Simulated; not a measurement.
# SiNH₂+ (triplet): correlated methods under varied settings

Aim: run SiNH₂+ (triplet) at one geometry under a spread of methods and options, and see what each costs and gives.

Method: the settings change from run to run; program: unnamed code, Gaussian basis.

19 further runs of the same task are left out: 9 that didn't finish, 10 set aside as unsound or not needed.

**1. The geometry**

The geometry is a PBE0/def2-TZVP stationary point (not a proven minimum) of the parent state, kept for this charge and spin.

4 atoms, charge 1, spin multiplicity 3.

Atoms are counted from 1 here; the program's logs count them from 0.

Bond lengths: Si1–N2 1.705 Å, N2–H3 1.010 Å, N2–H4 1.010 Å. Angles: Si1–N2–H3 124.3°, Si1–N2–H4 124.3°, H3–N2–H4 111.4°.

**2. CCSD(T) on ROHF/cc-pVDZ**

The input, in.yaml:

```yaml
crystal:
  periodic: [false, false, false]
  atoms:
    - {symbol: Si, position_ang: [0.000000, 0.000000, 0.645532]}
    - {symbol: N, position_ang: [0.000000, 0.000000, -1.059936]}
    - {symbol: H, position_ang: [0.000000, 0.834992, -1.628999]}
    - {symbol: H, position_ang: [0.000000, -0.834993, -1.628999]}
basis:
  gaussian: {orbitals: cc-pVDZ}
total_charge: 1
magnetization: {spin_polarized: false, initial_magnetization: 2}
correlation: {method: ccsd_t, electrons: outside_noble_gas}
scf: {lower_state_search: off}
```

On the command line:

```bash
$ dft run in.yaml --threads 1 --pin off --events-out ev --progress --plain --max-ram 2393MiB
```

The log of the run (excerpt; [...] marks lines left out):

```text
Functional definition: HF
  name "HF"
  cite "Fock, Z. Phys. 61, 126 (1930) doi:10.1007/BF01340294"
  parent pbe
[...]
407 factors; integrals over basis functions are off by at most 1.4e-3 eV
[...]
mean field -9365.69017126 eV, -344.1827655011 hartree, gradient 1.4e-6 eV, S^2 2.000000; 0 other end points of the search recorded, 0 dependent functions left out
6 core orbitals not correlated: weight in the atoms' cores, before any rotation towards them, 1.000 or more for the frozen orbitals, at most 0.000 for the correlated occupied ones
reference -9365.69017126 eV, -344.1827655011 hartree; 6, 4 occupied and 30, 32 virtual orbitals, 407 factors
second order -5.81891761 eV of doubles, -0.03034331 eV of singles
cycle   1  -6.06373929 eV  change   -2.1e-1 eV  update   8.1e-2
[...]
cycle  12  -6.36855612 eV  change    3.1e-6 eV  update   7.1e-6
perturbative correction -0.21752638 eV, -0.0079939470 hartree
Total energy: -9372.27625376 eV, -344.4247995687 hartree
Checks for a lower state left out: stability, starts, cluster_reference, orbital_swaps, neighbouring_geometries, increment
```

Wall time 0.72 s (1 thread of Arm Neoverse V1, shared host).

From the report: correlation -6.5861 eV; T1 0.034; largest double amplitude 0.07.

**3. CCSD/cc-pVDZ**

Edit in.yaml of step 2 so:

```diff
@@ -11,3 +11,4 @@
 magnetization: {spin_polarized: false, initial_magnetization: 2}
-correlation: {method: ccsd_t, electrons: outside_noble_gas}
-scf: {lower_state_search: off}
+hamiltonian: {xc: {name: PBE0}}
+correlation: {method: ccsd, electrons: outside_noble_gas}
+output: {forces: true}
```

Same command.

The log of the run (excerpt; [...] marks lines left out):

```text
Functional definition: PBE0
  name "PBE0"
  cite "Adamo & Barone, J. Chem. Phys. 110, 6158 (1999) doi:10.1063/1.478522"
  cite "Perdew, Burke & Ernzerhof, Phys. Rev. Lett. 77, 3865 (1996) doi:10.1103/PhysRevLett.77.3865"
  parent pbe
[...]
407 factors; integrals over basis functions are off by at most 1.4e-3 eV
[...]
mean field -9383.59834408 eV, -344.8408787135 hartree, gradient 8.3e-6 eV, S^2 2.000000; 4 other end points of the search recorded, 0 dependent functions left out
[...]
6 core orbitals not correlated: weight in the atoms' cores, before any rotation towards them, 1.000 or more for the frozen orbitals, at most 0.000 for the correlated occupied ones
reference -9365.37580492 eV, -344.1712127511 hartree; 6, 4 occupied and 30, 32 virtual orbitals, 407 factors
second order -6.16658901 eV of doubles, -0.22635132 eV of singles
cycle   1  -6.33967317 eV  change    4.8e-2 eV  update   8.6e-2
[...]
cycle  16  -6.61232963 eV  change   -4.0e-7 eV  update   2.2e-7
[...]
Total energy: -9371.98813455 eV, -344.4142113830 hartree
Atom 0 at     0.000000     0.000000     0.645532 Å, force     0.000000     0.000000    -1.063761 eV/Å
Atom 1 at     0.000000     0.000000    -1.059936 Å, force     0.000000    -0.000000     1.208811 eV/Å
Atom 2 at     0.000000     0.834992    -1.628999 Å, force    -0.000000     0.805448    -0.072525 eV/Å
Atom 3 at     0.000000    -0.834993    -1.628999 Å, force    -0.000000    -0.805448    -0.072525 eV/Å
Dipole moment:    -0.000000     0.000000     0.107830 e Å
```

Run time: 6.5 s. Hardware: 1 thread of Arm Neoverse V1, shared host.

From the report: correlation -6.6123 eV; T1 0.022; largest double amplitude 0.07. The orbitals are Kohn-Sham ones, so correlation energy and T1 don't compare with those on Hartree-Fock orbitals.

**4. NEVPT2(4,3)/cc-pVDZ**

Edit in.yaml of step 3 so:

```diff
@@ -11,4 +11,2 @@
 magnetization: {spin_polarized: false, initial_magnetization: 2}
-hamiltonian: {xc: {name: PBE0}}
-correlation: {method: ccsd, electrons: outside_noble_gas}
-output: {forces: true}
+correlation: {method: sc_nevpt2, electrons: valence, active_space: {window: {electrons: 4, orbitals: 3}, states: [{multiplicity: 3, weights: [0.5, 1, 1]}]}}
```

Same command.

The log of the run (excerpt; [...] marks lines left out):

```text
Functional definition: HF
  name "HF"
  cite "Fock, Z. Phys. 61, 126 (1930) doi:10.1007/BF01340294"
  parent pbe
[...]
797 factors; integrals over basis functions are off by at most 2.2e-7 eV
[...]
mean field -9365.69022535 eV, -344.1827674887 hartree, gradient 1.3e-6 eV, S^2 2.000000; 12 other end points of the search recorded, 0 dependent functions left out
reference -9365.69022535 eV, -344.1827674887 hartree; 12, 10 occupied and 30, 32 virtual orbitals, 797 factors
state -9364.92456215 eV, -344.1546298851 hartree
state -9364.30726310 eV, -344.1319445635 hartree
state -9359.81716087 eV, -343.9669363499 hartree
state -9364.92456215 eV, -344.1546298851 hartree; corrected -9370.50854102 eV, -344.3598373238 hartree
state -9364.30726310 eV, -344.1319445635 hartree; corrected -9371.92296949 eV, -344.4118166112 hartree
state -9359.81716087 eV, -343.9669363499 hartree; corrected -9365.58072379 eV, -344.1787433807 hartree
an earlier search ended where averaged states of different weights were degenerate, so these states were given the mean of their weights and the orbitals were optimised with it; in the result, neighbours among these states lie up to 6.2e-1 eV apart
Total energy: -9368.96174267 eV, -344.3029935328 hartree
```

It took 2.8 s on 1 thread of Arm Neoverse V1, shared host.

From the report: 2 determinants; active occupations (of the averaged states) 1.40, 1.30, 1.30.

**5. BCCD on ROHF/cc-pVDZ**

Edit in.yaml of step 4 so:

```diff
@@ -11,2 +11,3 @@
 magnetization: {spin_polarized: false, initial_magnetization: 2}
-correlation: {method: sc_nevpt2, electrons: valence, active_space: {window: {electrons: 4, orbitals: 3}, states: [{multiplicity: 3, weights: [0.5, 1, 1]}]}}
+correlation: {method: bccd, electrons: outside_noble_gas}
+output: {forces: true}
```

Same command.

The log of the run (excerpt; [...] marks lines left out):

```text
Functional definition: HF
  name "HF"
  cite "Fock, Z. Phys. 61, 126 (1930) doi:10.1007/BF01340294"
  parent pbe
[...]
407 factors; integrals over basis functions are off by at most 1.4e-3 eV
[...]
mean field -9365.69017126 eV, -344.1827655011 hartree, gradient 1.4e-6 eV, S^2 2.000000; 12 other end points of the search recorded, 0 dependent functions left out
[...]
determinant -9365.69017126 eV, -344.1827655011 hartree, with singles and doubles -9372.05827516 eV, -344.4167890030 hartree
determinant -9365.29349644 eV, -344.1681879704 hartree, with singles and doubles -9371.51265438 eV, -344.3967378092 hartree
determinant -9364.79239599 eV, -344.1497728683 hartree, with singles and doubles -9370.99294075 eV, -344.3776386855 hartree
determinant -9364.66187012 eV, -344.1449761313 hartree, with singles and doubles -9370.82713660 eV, -344.3715454953 hartree
[...]
6 core orbitals not correlated: weight in the atoms' cores, before any rotation towards them, 1.000 or more for the frozen orbitals, at most 0.000 for the correlated occupied ones
reference -9365.69017126 eV, -344.1827655011 hartree; 6, 4 occupied and 30, 32 virtual orbitals, 407 factors
second order -5.81891761 eV of doubles, -0.03034331 eV of singles
cycle   1  -6.33941575 eV  change    2.9e-2 eV  update   2.0e-2
[...]
cycle  14  -6.34738066 eV  change    1.9e-7 eV  update   4.2e-7
[...]
Total energy: -9372.03755192 eV, -344.4160274379 hartree
Atom 0 at     0.000000     0.000000     0.645532 Å, force     0.000000    -0.000000    -1.067069 eV/Å
Atom 1 at     0.000000     0.000000    -1.059936 Å, force     0.000000    -0.000000     1.216348 eV/Å
Atom 2 at     0.000000     0.834992    -1.628999 Å, force    -0.000000     0.804325    -0.074639 eV/Å
Atom 3 at     0.000000    -0.834993    -1.628999 Å, force     0.000000    -0.804325    -0.074640 eV/Å
Dipole moment:    -0.000000    -0.000000     0.105671 e Å
```

It took 5.5 s on 1 thread of Arm Neoverse V1, shared host.

From the report: correlation -6.3474 eV; largest double amplitude 0.07.

**6. The runs in one table**

Where basis and cores are those of an earlier UCCSDT(Q)/cc-pVDZ run (-9372.3257 eV), and the state is the same kind, the miss against it is given.

```csv
level,correlated,functions,energy (eV),from UCCSDT(Q) (meV),time
CCSD(T) on ROHF/cc-pVDZ,outside noble gas,42,-9372.2763,49.5,0.72 s
CCSD/cc-pVDZ (on PBE0 orbitals),outside noble gas,42,-9371.9881,337.6,6.5 s
"NEVPT2(4,3)/cc-pVDZ (mean of several states)",valence,42,-9368.9617,,2.8 s
BCCD on ROHF/cc-pVDZ,outside noble gas,42,-9372.0376,288.2,5.5 s
```

**7. Summary of results**

```
quantity                                   value
    runs                                       4
quickest         CCSD(T) on ROHF/cc-pVDZ, 0.72 s
 slowest  CCSD/cc-pVDZ (on PBE0 orbitals), 6.5 s
```

In words: Total energies in different bases, with other cores or another treatment of relativity can't be set against each other. CCSD/cc-pVDZ (on PBE0 orbitals) took 9 times as long as CCSD(T) on ROHF/cc-pVDZ; the jobs differ in more than the method. Among the correlated runs with a miss given, it spans +49 to +338 meV. Cores frozen from Kohn-Sham orbitals shift the total energy.
